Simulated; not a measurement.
Task: CaS (rock salt, space group No. 225) is relaxed with DFT-LDA with PAW potentials. What lattice parameters of the conventional cell result?

Result: a = 5.564 Å.

Task: Is it a metal or does it have a gap at this level?

Result: A gap of 1.97 eV, indirect.

Measured, for comparison: gap (eV) 4.43 [temperature not stated; as given in David Waroquiers, Aurélien Lherbier, Anna Miglio et al., Physical Review B (2013), arXiv:1302.6756] against 1.97; a (Å) 5.689 [room temperature; as given in M J Lucero, T M Henderson, G E Scuseria, Journal of Physics Condensed Matter (2012), arXiv:1111.4515] against 5.564. The calculation is for a static lattice.

Space group Fm-3m (rock salt). Symmetry was held in the LDA relaxation; phonons on a q-mesh show no instability.

Potentials: the later of the program's two PAW sets.
